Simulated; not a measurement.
With HSE06 (plane waves, PAW), BaO in the rock salt structure (Fm-3m) relaxes to a = 5.531 Å. Ba has 6 nearest neighbours from 2.77 Å (octahedral); O has 6 nearest neighbours from 2.77 Å (octahedral).

It is gapped at this level: 3.30 eV (direct). The valence maximum lies at X and the conduction minimum at X (3 equivalent valleys). Gap from HSE06 with spin–orbit coupling: 3.26 eV (at the special points and the edges found without it).

The bulk modulus is 75.4 GPa. Bader charges are Ba +1.50, O -1.50 e.

Measured, for comparison: gap (eV) 4.40 [temperature not stated; as given in arXiv:2211.14644] against 3.30 (3.26 with spin–orbit coupling); a (Å) 5.540 [room temperature; 300 K; as given in Juan A. Santana, Jaron T. Krogel, Paul R. C. Kent et al., The Journal of Chemical Physics (2016), arXiv:1608.06321] against 5.531; B₀ (GPa) 74.1 [room temperature; 300 K; as given in Juan A. Santana, Jaron T. Krogel, Paul R. C. Kent et al., The Journal of Chemical Physics (2016), arXiv:1608.06321] against 75.4. The calculation is for a static lattice.

The HSE06 relaxation kept the symmetry of its start. The hybrid was solved on a coarse mesh, the path and, where they were found, the r²SCAN edge points; its band edges are the extreme levels among these. Spin–orbit coupling is left out wherever it is not named.

Potentials: the later of the program's two PAW sets.
